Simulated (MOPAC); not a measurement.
MOPAC input (PM6):

```
PM6 FORCE THERMO(298,298) PRECISE LET CHARGE=1 GEO-OK AUX(PRECISION=9) THREADS=1
H3O2

O     0.12976103 1    0.54607265 1   -0.42007571 1
O    -0.15217500 1   -0.62926325 1    0.40681376 1
H     1.05532421 1    0.81398115 1    0.05233822 1
H    -0.36024120 1   -1.32167325 1   -0.33170457 1
H    -0.51102627 1    1.22745040 1    0.10597855 1
```

Output:

```
 *******************************************************************************
 **                                                                           **
 **                              MOPAC v23.2.5                                **
 **                                                                           **
 *******************************************************************************
 ** MOPAC's Digital Object Identifier: https://doi.org/10.5281/zenodo.6511958 **
 **                                                                           **
 ** Please cite the open-source release paper for use of this MOPAC version:  **
 ** J. E. Moussa and J. J. P. Stewart (2026)                                  **
 ** MOPAC: An open-source semiempirical molecular orbital program             **
 ** J. Open Source Softw., 11(119), 8025, https://doi.org/10.21105/joss.08025 **
 *******************************************************************************

                              PM6 CALCULATION RESULTS

 *******************************************************************************
 *  PM6        - The PM6 Hamiltonian to be used
 *  GEO-OK     - OVERRIDE INTERATOMIC DISTANCE AND OTHER SAFETY CHECKS
 *
 *
 *
 *                 CHARGE ON SYSTEM = +1
 *
 *
 *
 *  LET        - OVERRIDE SOME SAFETY CHECKS
 *  PRECISE    - TIGHTER CRITERIA TO BE USED
 *  FORCE      - FORCE CALCULATION SPECIFIED
 *  AUX        - OUTPUT AUXILIARY INFORMATION
 *  THERMO     - THERMODYNAMIC QUANTITIES TO BE CALCULATED
 *******************************************************************************
PM6 FORCE THERMO(298,298) PRECISE LET CHARGE=1 GEO-OK AUX(PRECISION=9) THREADS=1
 H3O2

   ATOM   CHEMICAL          X               Y               Z
  NUMBER   SYMBOL      (ANGSTROMS)     (ANGSTROMS)     (ANGSTROMS)

     1       O          0.12976103  *   0.54607265  *  -0.42007571  *
     2       O         -0.15217500  *  -0.62926325  *   0.40681376  *
     3       H          1.05532421  *   0.81398115  *   0.05233822  *
     4       H         -0.36024120  *  -1.32167325  *  -0.33170457  *
     5       H         -0.51102627  *   1.22745040  *   0.10597855  *

          CARTESIAN COORDINATES

    NO.       ATOM           X           Y           Z

     1         O          0.1298      0.5461     -0.4201
     2         O         -0.1522     -0.6293      0.4068
     3         H          1.0553      0.8140      0.0523
     4         H         -0.3602     -1.3217     -0.3317
     5         H         -0.5110      1.2275      0.1060

 General Reference for PM6:
 "Optimization of Parameters for Semiempirical Methods V: Modification of NDDO Approximations
 and Application to 70 Elements", J. J. P. Stewart, J. Mol. Mod., 13, 1173-1213 (2007)
 URL: https://link.springer.com/article/10.1007/s00894-007-0233-4

           Empirical Formula: H3 O2  =     5 atoms

[...]
 TRANSITION DIPOLE   1.0903         O 1 -- H 5         +29.0% ( 57.1%)      0.8%
 TRAVEL (Ang.)       0.4036         O 1 -- H 3         +29.0% ( 57.1%)      0.8%
 REDUCED MASS        0.3486         O 1 -- O 2          +1.0% ( 10.4%)     45.4%
 EFFECTIVE MASS      1.6540
 FORCE CONSTANT      0.2896

 VIBRATION          5    3A'         ATOM PAIR     ENERGY CONTRIBUTION    RADIAL
 FREQUENCY          1379.91         O 1 -- H 5         +44.0% ( 52.8%)      2.5%
 TRANSITION DIPOLE   0.5542         O 1 -- H 3         +44.0% ( 52.8%)      2.5%
 TRAVEL (Ang.)       0.3377         O 2 -- H 4         +10.3% ( 25.5%)      4.3%
 REDUCED MASS        0.4286         O 1 -- O 2          +1.6% ( 10.2%)     62.5%
 EFFECTIVE MASS      1.3460
 FORCE CONSTANT      0.4809

 VIBRATION          6    4A'         ATOM PAIR     ENERGY CONTRIBUTION    RADIAL
 FREQUENCY          1466.76         O 2 -- H 4         +56.1% ( 68.7%)      3.9%
 TRANSITION DIPOLE   0.2524         O 1 -- H 3         +18.5% ( 39.5%)      6.9%
 TRAVEL (Ang.)       0.2882         O 1 -- H 5         +18.5% ( 39.5%)      6.9%
 REDUCED MASS        0.5534         O 1 -- O 2          +6.9% ( 24.0%)     12.6%
 EFFECTIVE MASS      2.5580
 FORCE CONSTANT      0.7014

 VIBRATION          7    3A"         ATOM PAIR     ENERGY CONTRIBUTION    RADIAL
 FREQUENCY          2457.17         O 1 -- H 3         +49.8% ( 72.8%)     96.6%
 TRANSITION DIPOLE   1.8845         O 1 -- H 5         +49.8% ( 72.8%)     96.6%
 TRAVEL (Ang.)       0.2331         O 1 -- O 2          +0.4% (  6.7%)      0.0%
 REDUCED MASS        0.5049
 EFFECTIVE MASS      1.4227
 FORCE CONSTANT      1.7960

 VIBRATION          8    5A'         ATOM PAIR     ENERGY CONTRIBUTION    RADIAL
 FREQUENCY          2571.05         O 2 -- H 4         +51.0% ( 70.9%)     99.8%
 TRANSITION DIPOLE   2.0670         O 1 -- H 5         +24.3% ( 48.9%)     98.1%
 TRAVEL (Ang.)       0.2705         O 1 -- H 3         +24.3% ( 48.9%)     98.1%
 REDUCED MASS        0.3585         O 1 -- O 2          +0.3% (  5.7%)     30.1%
 EFFECTIVE MASS      1.3490
 FORCE CONSTANT      1.3964

 VIBRATION          9    6A'         ATOM PAIR     ENERGY CONTRIBUTION    RADIAL
 FREQUENCY          2600.27         O 2 -- H 4         +51.5% ( 70.5%)    100.0%
 TRANSITION DIPOLE   0.1158         O 1 -- H 5         +24.0% ( 48.1%)     98.6%
 TRAVEL (Ang.)       0.2679         O 1 -- H 3         +24.0% ( 48.1%)     98.6%
 REDUCED MASS        0.3612         O 1 -- O 2          +0.4% (  6.4%)      0.3%
 EFFECTIVE MASS      1.3108
 FORCE CONSTANT      1.4390

      SYMMETRY NUMBER FOR POINT-GROUP Cs  =  1

          SYSTEM IS A GROUND STATE

 H3O2

          MOLECULE IS NOT LINEAR

          THERE ARE  9 GENUINE VIBRATIONS IN THIS SYSTEM
          THIS THERMODYNAMICS CALCULATION IS LIMITED TO
          MOLECULES WHICH HAVE NO INTERNAL ROTATIONS

                    CALCULATED THERMODYNAMIC PROPERTIES
                                          *
   TEMP. (K)   PARTITION FUNCTION   H.O.F.    ENTHALPY  HEAT CAPACITY ENTROPY
                                   KCAL/MOL   CAL/MOLE    CAL/K/MOL  CAL/K/MOL

 298.00  VIB.     0.1324D+01                   316.9689     2.7018     1.6217
         ROT.     0.2845D+04                   888.2803     2.9808    18.7854
         INT.     0.3767D+04                  1205.2492     5.6826    20.4072
         TRA.     0.2004D+27                  1480.4672     4.9680    36.5884
         TOT.                      171.877    2685.7164    10.6506    56.9955

   *: NOTE: HEATS OF FORMATION ARE RELATIVE TO THE
            ELEMENTS IN THEIR STANDARD STATE AT 298K
              (=  Standard Enthalpy of Formation).

            Hvib:  Zero-point energy is not included.
                   frequencies of less than zero cm-1 are not included.
            Hrot = (3/2)RT
            Htra = (3/2)RT + pV = (5/2)RT

            Heat capacity is Cp, not Cv

          For more information, see: HTTP://OpenMOPAC.net/Manual/thermochemistry.html

           FORCE CONSTANT IN CARTESIAN COORDINATES (Millidynes/A)

    ATOM   CHEMICAL       X               Y               Z
   NUMBER   SYMBOL  FORCE CONSTANT  FORCE CONSTANT  FORCE CONSTANT

      1       O        5.374965        4.480234        4.588687
      2       O        5.563637        2.219801        2.897756
      3       H        0.880096        3.492213        0.548873
      4       H        1.122887        1.547403        2.107620
      5       H        0.880096        0.664847        3.376240

 **********************
 *                    *
 * JOB ENDED NORMALLY *
 *                    *
 **********************

 == MOPAC DONE ==
```

The dipole moment of an ion depends on the origin.
